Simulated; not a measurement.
Results of LC-ωPBE (plane waves, PAW) for rock-salt SnTe (cubic form, which distorts at low temperature).

Numerical settings: plane-wave cutoff 460 eV, 8×8×8 k mesh, Fermi–Dirac smearing 0.01 eV, scalar-relativistic PAW data made under PBE.

Computed at the level's own relaxed cell.

**Question.** Give the computed equilibrium lattice constant a, volume per atom, direct gap at Γ, band gap and bulk modulus B0.

**Answer.** 
- equilibrium lattice constant a = 6.327 Å
- volume per atom = 31.66 Å³/atom
- direct gap at Γ = 11.18 eV
- band gap = 3.40 eV (on the SCF k mesh)
- bulk modulus B0 = 50.0 GPa

Measured, for comparison: band gap 0.3 eV (4 K, zero-point motion not removed, bulk gap, ARPES or transport; rounded; as tabulated in Ando (2013), arXiv:1304.5693); lattice constant a 6.316 Å, equilibrium volume per atom 31.50 Å³/atom (room temperature, no zero-point or thermal correction; as tabulated in Maiti et al. (2022), arXiv:2109.01420); bulk modulus 37.8 GPa (temperature not stated, no zero-point or thermal correction; as tabulated in Toher et al. (2017), arXiv:1611.05714). Computed (rounded) less measured: lattice constant a +0.2 %, equilibrium volume per atom +0.5 %, bulk modulus +32 %.

Note: symmetry holds this phase in the static calculation, where it need not be a minimum.

Spin–orbit coupling is not included; with these elements it can move the gap by several tenths of an eV or more.

Static lattice: no zero-point or thermal effects.

Cost on a shared machine: very roughly 30 core-minutes.
